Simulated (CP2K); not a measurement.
# revPBE-D3(BJ)/TZV2P-MOLOPT-PBE-GTH (core potential) run of CO (carbon monoxide), part 2 of 2

CP2K 2026.2.

**3. The distorted shape**

The input, molecule.xyz:

```xyz
2

C      1.247744    -0.403261     0.642722
O     -0.479900     0.155100    -0.247200
```

The input, mol.inp:

```
&global
 project mol
 run_type ENERGY
 print_level MEDIUM
&end

&force_eval
 method Quickstep
 &dft
  basis_set_file_name BASIS_MOLOPT_UZH
  potential_file_name POTENTIAL_UZH
  &qs
   method GPW
   eps_default 1.0E-10
  &end
  &mgrid
   cutoff 400
   rel_cutoff 50
   ngrids 4
  &end
  &poisson
   periodic NONE
   poisson_solver MULTIPOLE
  &end
  &scf
   scf_guess ATOMIC
   eps_scf 1.0E-06
   max_scf 80
   added_mos 5
   &diagonalization
    algorithm STANDARD
   &end
   &mixing
    method BROYDEN_MIXING
    alpha 0.2
    nbuffer 8
   &end
  &end
  &xc
   &xc_functional
    &pbe
     parametrization REVPBE
    &end
   &end
   &vdw_potential
    potential_type PAIR_POTENTIAL
    &pair_potential
     type DFTD3(BJ)
     parameter_file_name dftd3.dat
     reference_functional revPBE
     r_cutoff 15
    &end
   &end
  &end
  &print
   &moments
    periodic F
    reference COM
    max_moment 1
   &end
   &mo ON
    energies T
    occupation_numbers T
    ndigits 6
    &each
     qs_scf 0
    &end
    add_last NUMERIC
   &end
   &hirshfeld OFF
   &end
  &end
 &end
 &subsys
  &cell
   abc 8.7 7.6 7.9
   periodic NONE
  &end
  &topology
   coord_file_name molecule.xyz
   coord_file_format XYZ
   &center_coordinates
   &end
  &end
  &kind C
   basis_set TZV2P-MOLOPT-PBE-GTH-q4
   potential GTH-PBE-q4
  &end
  &kind O
   basis_set TZV2P-MOLOPT-PBE-GTH-q6
   potential GTH-PBE-q6
  &end
 &end
&end
```

Run with:

```sh
$ OMP_NUM_THREADS=1 cp2k.psmp -i mol.inp -o mol.out
```

Log:

```text
CP2K| version string:                                       CP2K version 2026.2
 CP2K| Input file name                                                   mol.inp

 GLOBAL| Basis set file name                                    BASIS_MOLOPT_UZH
 GLOBAL| Potential file name                                       POTENTIAL_UZH
 GLOBAL| Coordinate file name                                       molecule.xyz
 GLOBAL| Method name                                                        CP2K
 GLOBAL| Project name                                                        mol
 GLOBAL| Run type                                                         ENERGY
 GLOBAL| FFT library                                                       FFTW3
 GLOBAL| Diagonalization library                                       ScaLAPACK
 GLOBAL| Global print level                                               MEDIUM
 GLOBAL| Total number of message passing processes                             1
 GLOBAL| Number of threads for this process                                    1
 GLOBAL| CPU model name                                                  UNKNOWN

 CELL| Volume [angstrom^3]:                                           522.348000
 CELL| Vector a [angstrom]:       8.700     0.000     0.000   |a| =     8.700000
 CELL| Vector b [angstrom]:       0.000     7.600     0.000   |b| =     7.600000
 CELL| Vector c [angstrom]:       0.000     0.000     7.900   |c| =     7.900000
 CELL| Angle (b,c), alpha [degree]:                                    90.000000
 CELL| Angle (a,c), beta  [degree]:                                    90.000000
 CELL| Angle (a,b), gamma [degree]:                                    90.000000
 CELL| Numerically orthorhombic:                                             YES
 CELL| Periodicity                                                          NONE

 GENERATE|  Preliminary Number of Bonds generated:                             0
 GENERATE|  Achieved consistency in connectivity generation.

 PW_GRID| Information for grid number                                          1
 PW_GRID| Cutoff [a.u.]                                                     42.1
 PW_GRID| spherical cutoff:                                                   NO
 PW_GRID|   Bounds   1              0      49                Points:          50
 PW_GRID|   Bounds   2              0      49                Points:          50
 PW_GRID|   Bounds   3              0      49                Points:          50
 PW_GRID| Volume element (a.u.^3)  0.2820E-01     Volume (a.u.^3)      3524.9791
 PW_GRID| Grid span                                                    HALFSPACE

 DFT| Spin restricted Kohn-Sham (RKS) calculation                            RKS
 DFT| Multiplicity                                                             1
 DFT| Number of spin states                                                    1
 DFT| Charge                                                                   0
 DFT| Self-interaction correction (SIC)                                       NO
 DFT| Cutoffs: density                                              1.000000E-10
 DFT|          gradient                                             1.000000E-10
 DFT|          tau                                                  1.000000E-10
 DFT|          cutoff_smoothing_range                               0.000000E+00
 DFT| XC density smoothing                                                  NONE
 DFT| XC derivatives                                                          PW

 FUNCTIONAL| PBE:

 vdW POTENTIAL|                                                   Pair Potential
 vdW POTENTIAL|          DFT-D3 (Version 3.1)
 vdW POTENTIAL|          Potential Form: S. Grimme et al, JCP 132: 154104 (2010)
 vdW POTENTIAL|          BJ Damping: S. Grimme et al, JCC 32: 1456 (2011)
 vdW POTENTIAL|          Cutoff Radius [Bohr]:                             28.35
 vdW POTENTIAL|          s6 Scaling Factor:                               1.0000
 vdW POTENTIAL|          a1 Damping Factor:                               0.5238
 vdW POTENTIAL|          s8 Scaling Factor:                               2.3550
 vdW POTENTIAL|          a2 Damping Factor:                               3.5016
 vdW POTENTIAL|          Cutoff for CN calculation:                   0.1000E-05

 QS| Method:                                                                 GPW
 QS| Density plane wave grid type                        NON-SPHERICAL FULLSPACE
 QS| Number of grid levels:                                                    4
 QS| Density cutoff [a.u.]:                                                200.0
 QS| Multi grid cutoff [a.u.]: 1) grid level                               200.0
 QS|                           2) grid level                                66.7
 QS|                           3) grid level                                22.2
 QS|                           4) grid level                                 7.4
 QS| Grid level progression factor:                                          3.0
 QS| Relative density cutoff [a.u.]:                                        25.0
 QS| Interaction thresholds: eps_pgf_orb:                                1.0E-05
 QS|                         eps_filter_matrix:                          0.0E+00
 QS|                         eps_core_charge:                            1.0E-12
 QS|                         eps_rho_gspace:                             1.0E-10
 QS|                         eps_rho_rspace:                             1.0E-10
 QS|                         eps_gvg_rspace:                             1.0E-05
 QS|                         eps_ppl:                                    1.0E-02
[... 118 lines left out ...]
  Step     Update method      Time    Convergence         Total energy    Change
[... 1 line left out ...]
  Decoupling Energy:                                               0.0000086181
[... 1 line left out ...]
  Decoupling Energy:                                               0.0001954752
[... 1 line left out ...]
  Decoupling Energy:                                               0.0000723087
[... 1 line left out ...]
  Decoupling Energy:                                               0.0001165373
[... 1 line left out ...]
  Decoupling Energy:                                               0.0001479749
[... 1 line left out ...]
  Decoupling Energy:                                               0.0003127104
[... 1 line left out ...]
  Decoupling Energy:                                               0.0003320426
[... 1 line left out ...]
  Decoupling Energy:                                               0.0003759921
[... 1 line left out ...]
  Decoupling Energy:                                               0.0003861022
[... 1 line left out ...]
  Decoupling Energy:                                               0.0004228384
[... 1 line left out ...]
  Decoupling Energy:                                               0.0004247135
[... 1 line left out ...]
  Decoupling Energy:                                               0.0004280930
[... 1 line left out ...]
  Decoupling Energy:                                               0.0004271591
[... 1 line left out ...]
  Decoupling Energy:                                               0.0004272447
[... 1 line left out ...]
  Decoupling Energy:                                               0.0004268441
[... 1 line left out ...]
  Decoupling Energy:                                               0.0004267201
[... 1 line left out ...]
  Decoupling Energy:                                               0.0004265392
[... 1 line left out ...]
  Decoupling Energy:                                               0.0004265482
[... 1 line left out ...]
  Decoupling Energy:                                               0.0004265671
[... 1 line left out ...]
  Decoupling Energy:                                               0.0004265675
[... 1 line left out ...]
  Decoupling Energy:                                               0.0004265526
[... 1 line left out ...]
  Decoupling Energy:                                               0.0004265277
[... 1 line left out ...]
  Decoupling Energy:                                               0.0004265236
[... 2 lines left out ...]
  *** SCF run converged in    23 steps ***

  Electronic density on regular grids:        -10.0000000009       -0.0000000009
  Core density on regular grids:                9.9999999995       -0.0000000005
  Total charge density on r-space grids:       -0.0000000013
  Total charge density g-space grids:          -0.0000000013

  Overlap energy of the core charge distribution:               0.00000000000000
  Self energy of the core charge distribution:                -54.87338435199727
  Core Hamiltonian energy:                                     14.68020865981427
  Hartree energy:                                              23.53978666916400
  Exchange-correlation energy:                                 -4.73817110656851
  Dispersion energy:                                           -0.00127549403973

  Total energy:                                               -21.39283562362725

 MO| EIGENVALUES AND OCCUPATION NUMBERS
 MO|
 MO|  Index      Eigenvalue [a.u.]        Eigenvalue [eV]             Occupation
 MO|      1              -0.827304             -22.512086               2.000000
 MO|      2              -0.554051             -15.076499               2.000000
 MO|      3              -0.317545              -8.640839               2.000000
[... 6 lines of this table left out ...]
 MO|     10               0.201168               5.474060               0.000000
 MO| Sum:                                                              10.000000
 MO| E(Fermi):           -0.284612 a.u.         -7.744699 eV
 MO| Band gap:            0.059994 a.u.          1.632513 eV

 !-----------------------------------------------------------------------------!
                     Mulliken Population Analysis

 #  Atom  Element  Kind  Atomic population                           Net charge
       1     C        1          3.681391                              0.318609
       2     O        2          6.318609                             -0.318609
 # Total charge                             10.000000                  0.000000

 !-----------------------------------------------------------------------------!

 ELECTRIC/MAGNETIC MOMENTS
  Reference Point [Bohr]              7.98785317      7.25608710      7.34467870
  Charges
    Electronic=    -10.00000000    Core=    10.00000000    Total=     0.00000000
  Dipoles are based on the traditional operator.
  Dipole moment [Debye]
    X=  0.1897988E+01 Y= -0.6186351E+00 Z=  0.9832139E+00  Total=      2.2252592

 ENERGY| Total FORCE_EVAL ( QS ) energy [hartree]            -21.392835623627253

 MEMORY| Estimated peak process memory [MiB]                                 825

 -------------------------------------------------------------------------------
 ----                             MULTIGRID INFO                            ----
 -------------------------------------------------------------------------------
 count for grid        1:          18292          cutoff [a.u.]          200.00
 count for grid        2:           8840          cutoff [a.u.]           66.67
 count for grid        3:           4619          cutoff [a.u.]           22.22
 count for grid        4:           1082          cutoff [a.u.]            7.41
 total gridlevel count  :          32833

 -------------------------------------------------------------------------------
 -                                                                             -
 -                                T I M I N G                                  -
 -                                                                             -
 -------------------------------------------------------------------------------
 SUBROUTINE                       CALLS  ASD         SELF TIME        TOTAL TIME
                                MAXIMUM       AVERAGE  MAXIMUM  AVERAGE  MAXIMUM
 CP2K                                 1  1.0    0.051    0.051   12.487   12.487
 qs_energies                          1  2.0    0.000    0.000   12.151   12.151
 scf_env_do_scf                       1  3.0    0.000    0.000   11.929   11.929
 scf_env_do_scf_inner_loop           23  4.0    0.001    0.001   11.929   11.929
 qs_ks_update_qs_env                 23  5.0    0.000    0.000    8.778    8.778
 rebuild_ks_matrix                   23  6.0    0.000    0.000    8.776    8.776
 qs_ks_build_kohn_sham_matrix        23  7.0    0.002    0.002    8.776    8.776
 qs_vxc_create                       23  8.0    0.000    0.000    7.079    7.079
 xc_vxc_pw_create                    23  9.0    0.099    0.099    7.079    7.079
 fft_wrap_pw1pw2                    419 10.1    0.005    0.005    5.481    5.481
 fft_wrap_pw1pw2_200                278 11.4    0.051    0.051    5.309    5.309
 xc_rho_set_and_dset_create          23 10.0    0.067    0.067    4.758    4.758
 fft3d_s                            420 12.1    3.488    3.488    3.496    3.496
 xc_functional_eval                  23 11.0    0.000    0.000    3.409    3.409
 pbe_lda_eval                        23 12.0    3.409    3.409    3.409    3.409
 -------------------------------------------------------------------------------

 -------------------------------------------------------------------------------
```

Wall time 13 s (1 thread of Arm Neoverse V2, shared host); peak memory 0.8 GiB.

**4. Summary of results**

The summary covers parts 1 to 2.

At revPBE-D3(BJ)/TZV2P-MOLOPT-PBE-GTH (core potential):

```
                                                         quantity         value
                                        first shape: total energy  -21.70835 Eh
                                       first shape: dipole moment        0.27 D
                                         first shape: HOMO energy      -8.88 eV
                                         first shape: LUMO energy      -1.78 eV
                                       first shape: HOMO–LUMO gap       7.10 eV
                                   first shape: dispersion energy  -2.98 kJ/mol
                                    distorted shape: total energy  -21.39284 Eh
                                   distorted shape: dipole moment        2.23 D
                                     distorted shape: HOMO energy      -7.74 eV
                                     distorted shape: LUMO energy      -6.11 eV
                                   distorted shape: HOMO–LUMO gap       1.63 eV
                               distorted shape: dispersion energy  -3.35 kJ/mol
energy change with the C1–O2 bond stretched from 1.123 to 2.022 Å      8.586 eV
```

With the C1–O2 bond stretched from 1.123 to 2.022 Å the energy rises by 8.59 eV (198 kcal/mol). The first shape isn't relaxed at this level, so the change isn't measured from a minimum. A restricted reference can't describe the breaking bond well at this length. Experiment gives 0.11 D for the dipole moment (NIST CCCBDB), so the computed value is 0.16 D (143 %) too high.
